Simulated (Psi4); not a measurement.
# C3H5Cl (SMILES C/C=C/Cl) at PBE/cc-pVDZ

Aim: the vertical singlet–triplet gap of C3H5Cl at PBE/cc-pVDZ, from 2 runs. 

The calculation is run with Psi4 1.11.

6 further runs of the same task are left out: 6 that didn't finish.

**What was measured.**

NIST CCCBDB quotes, for the gas: dipole moment 1.97 D.

The runs below are set against these values where they give the same quantity.

### Step 1. The system as given

C3H5Cl has 9 atoms, charge 0, and is taken as a singlet. SMILES: `C/C=C/Cl`. The shape is that of a PBE0-D4/def2-TZVP optimisation.

Bond lengths: C1–C2 1.489 Å, C2–C3 1.323 Å, C3–Cl4 1.723 Å, C1–H5 1.094 Å, C1–H6 1.091 Å, C1–H7 1.094 Å, C2–H8 1.086 Å, C3–H9 1.083 Å. Some angles: C1–C2–C3 123.3°, C2–C3–Cl4 123.4°, C1–C2–H8 117.8°, C3–C2–H8 118.8°, C2–C1–H5 110.9°, C2–C1–H6 111.7°, C2–C1–H7 110.9°, C2–C3–H9 123.5°, Cl4–C3–H9 113.2°, H5–C1–H6 108.2°.

### Step 2. Energy and forces at PBE/cc-pVDZ

Input file input.dat:

```
memory 1600 MB

molecule m {
  0 1
  C      0.32886904     2.04415454    -0.91039446
  C      0.15034661    -0.74583711    -0.58806387
  C     -0.51343859    -1.84102788     1.55838155
  Cl    -0.71975889    -5.06913364     1.93354887
  H     -0.94388040     2.69592108    -2.40409068
  H     -0.15210406     3.04436768     0.82794571
  H      2.24083724     2.60033874    -1.46795815
  H      0.59135200    -1.92736947    -2.20791821
  H     -0.98224185    -0.80139505     3.25851145
  units bohr
  symmetry c1
}

set basis cc-pVDZ
set puream true
set e_convergence 1e-09
set d_convergence 1e-08
set scf_type pk
set dft_radial_points 99
set dft_spherical_points 590

e, wfn = gradient('pbe', return_wfn=True)
oeprop(wfn, 'DIPOLE', 'MAYER_INDICES', 'QUADRUPOLE', title='PBE')
```

On the command line:

```
$ psi4 input.dat output.dat -n 1
```

output.dat:

```text
[...]
  Running in c1 symmetry.
[...]
  Nuclear repulsion =  142.331544729731547
[...]
  Multiplicity = 1
[...]
  Nalpha       = 20
  Nbeta        = 20
[...]
    Number of basis functions: 85
[...]
   @RKS iter   1:  -576.67958275363708    1.36851e-01   1.07218e-02 ADIIS/DIIS
[...]
   @RKS iter  12:  -577.16047419842471   -1.36424e-12   5.49678e-09 DIIS
[...]
    Orbital Energies [Eh]
    ---------------------
    Doubly Occupied:
       1A   -100.672865     2A     -9.942058     3A     -9.907021
       4A     -9.903952     5A     -9.173484     6A     -6.998244
       7A     -6.987238     8A     -6.986462     9A     -0.796463
      10A     -0.712239    11A     -0.612449    12A     -0.511198
      13A     -0.425067    14A     -0.404001    15A     -0.377528
      16A     -0.343238    17A     -0.325379    18A     -0.314761
      19A     -0.263984    20A     -0.213609
[...]
  @RKS Final Energy:  -577.16047419842471
   => Energetics <=
    Nuclear Repulsion Energy =            142.3315447297315472
    One-Electron Energy =               -1074.5482819949395434
    Two-Electron Energy =                 401.0881233270457074
    DFT Exchange-Correlation Energy =     -46.0318602602624338
    Empirical Dispersion Energy =           0.0000000000000000
    VV10 Nonlocal Energy =                  0.0000000000000000
    Total Energy =                       -577.1604741984247084
[...]
  -Total Gradient:
     Atom            X                  Y                   Z
    ------   -----------------  -----------------  -----------------
       1        0.000405443604     0.005113577797    -0.000818146138
       2       -0.003671474255    -0.010790204688     0.011350993730
       3        0.002902892129     0.005063383265    -0.009375057034
       4        0.001080615975     0.013568858505    -0.002278160237
       5        0.006343618822    -0.003990831452     0.007964350611
       6        0.002443751424    -0.005761389877    -0.008902388198
       7       -0.009849579501    -0.003499239737     0.003201166561
       8       -0.002451921887     0.006324388295     0.008984383144
       9        0.002796704704    -0.006031019654    -0.010127515509
[...]
 Multipole Moments:
 ------------------------------------------------------------------------------------
     Multipole            Electronic (a.u.)      Nuclear  (a.u.)        Total (a.u.)
 ------------------------------------------------------------------------------------
 L = 1.  Multiply by 2.5417464519 to convert [e a0] to [Debye]
 Dipole X            :         -1.2967658            1.3744873            0.0777216
 Dipole Y            :         -9.2440490            9.9170871            0.6730380
 Dipole Z            :          3.4714810           -3.6673206           -0.1958396
 Magnitude           :                                                    0.7052475
 L = 2.  Multiply by 1.3450342976 to convert [e a0^2] to [Debye ang]
 Quadrupole XX       :        -39.2192782           15.0554810          -24.1637971
 Quadrupole XY       :        -49.3066214           49.3745372            0.0679159
[...]
```

Wall time 34 s (1 thread of Intel Xeon Platinum 8488C (Sapphire Rapids), shared host); peak memory 0.98 GiB.

### Step 3. The triplet: a single-point energy at UPBE/cc-pVDZ

Input file c3h5cl.in:

```
memory 1.6 GB

molecule {
  0 3
  C      0.174030     1.081720    -0.481760
  C      0.079560    -0.394680    -0.311190
  C     -0.271700    -0.974230     0.824660
  Cl    -0.380880    -2.682470     1.023190
  H     -0.499480     1.426620    -1.272190
  H     -0.080490     1.611010     0.438130
  H      1.185800     1.376040    -0.776810
  H      0.312930    -1.019920    -1.168380
  H     -0.519780    -0.424080     1.724330
  symmetry c1
  no_reorient
  no_com
}

set reference uks
set puream true
set e_convergence 1e-09
set d_convergence 1e-08
set scf_type pk
set dft_radial_points 99
set dft_spherical_points 590
set maxiter 100

energy_value, wavefunction = energy("pbe/cc-pVDZ", return_wfn=True)
oeprop(wavefunction, "LOWDIN_CHARGES", "MULLIKEN_CHARGES", "WIBERG_LOWDIN_INDICES")
print_variables()
```

On the command line:

```
$ psi4 -i c3h5cl.in -o c3h5cl.out -n 1
```

c3h5cl.out:

```text
[...]
  Running in c1 symmetry.
[...]
  Nuclear repulsion =  142.331544706865827
[...]
  Multiplicity = 3
[...]
  Nalpha       = 21
  Nbeta        = 19
[...]
    Number of basis functions: 85
[...]
   @UKS iter   1:  -576.04151683429575    7.74917e-01   1.39625e-02 ADIIS/DIIS
[...]
   @UKS iter  14:  -577.00342093396034   -7.04858e-12   9.52531e-09 DIIS
[...]
   @S^2 Observed:                2.005409379E+00
[...]
    Orbital Energies [Eh]
    ---------------------
    Alpha Occupied:
       1A   -100.695115     2A     -9.934939     3A     -9.902031
       4A     -9.896369     5A     -9.193987     6A     -7.017447
       7A     -7.010824     8A     -7.006379     9A     -0.812308
      10A     -0.723223    11A     -0.622017    12A     -0.513158
      13A     -0.433724    14A     -0.404709    15A     -0.385145
      16A     -0.346285    17A     -0.337710    18A     -0.322696
      19A     -0.276814    20A     -0.245345    21A     -0.058057
    Alpha Virtual:
      22A      0.007444    23A      0.059759    24A      0.066484
      25A      0.104349    26A      0.107769    27A      0.120269
[...]
  @UKS Final Energy:  -577.00342093396034
   => Energetics <=
    Nuclear Repulsion Energy =            142.3315447068658273
    One-Electron Energy =               -1074.1644041953677515
    Two-Electron Energy =                 400.8986292812999181
    DFT Exchange-Correlation Energy =     -46.0691907267583360
    Empirical Dispersion Energy =           0.0000000000000000
    VV10 Nonlocal Energy =                  0.0000000000000000
    Total Energy =                       -577.0034209339603422
[...]
 Multipole Moments:
 ------------------------------------------------------------------------------------
     Multipole            Electronic (a.u.)      Nuclear  (a.u.)        Total (a.u.)
 ------------------------------------------------------------------------------------
 L = 1.  Multiply by 2.5417464519 to convert [e a0] to [Debye]
 Dipole X            :         11.7315226          -11.6872758            0.0442468
 Dipole Y            :         84.2664353          -83.8196716            0.4467637
 Dipole Z            :        -31.3412306           31.2363603           -0.1048703
 Magnitude           :                                                    0.4610351
[...]
  Mulliken Charges: (a.u.)
   Center  Symbol    Alpha    Beta     Spin     Total
       1     C     2.97241  3.02702 -0.05461  0.00057
       2     C     3.51208  2.53507  0.97701 -0.04715
       3     C     3.49299  2.61571  0.87727 -0.10870
       4    CL     8.59007  8.41080  0.17927 -0.00087
       5     H     0.49855  0.44657  0.05197  0.05488
       6     H     0.48735  0.48778 -0.00043  0.02487
       7     H     0.49856  0.44658  0.05198  0.05487
       8     H     0.48337  0.52624 -0.04286 -0.00961
       9     H     0.46463  0.50423 -0.03960  0.03114
   Total alpha = 21.00000, Total beta = 19.00000, Total charge =  0.00000
[...]
```

It took 33 s on 1 thread of Intel Xeon Platinum 8488C (Sapphire Rapids), shared host; peak memory 0.98 GiB.

### Step 4. What came out

At PBE/cc-pVDZ:

| quantity | value |
| --- | --- |
| singlet: total energy | -577.16047 Eh |
| singlet: dipole moment | 1.79 D |
| singlet: HOMO energy | -5.81 eV |
| singlet: LUMO energy | -0.67 eV |
| singlet: HOMO–LUMO gap | 5.15 eV |
| singlet: largest force on an atom | 0.827 eV/Å |
| triplet: total energy | -577.00342 Eh |
| triplet: dipole moment | 1.17 D |
| triplet: HOMO energy (highest over α and β) | -1.58 eV |
| triplet: ⟨S²⟩ | 2.005 |
| vertical energy of the triplet above the singlet | 4.274 eV |

**Reading.** At this shape the triplet lies 4.27 eV (412 kJ/mol) above the singlet. The largest force (singlet) is 0.83 eV/Å: the shape isn't a stationary point for this species at this level. At PBE/cc-pVDZ: Experiment gives 1.97 D for the dipole moment (NIST CCCBDB), so the computed value is 0.18 D (9 %) too low. Mulliken charges (triplet) run from -0.11 on C3 to +0.05 on H5.
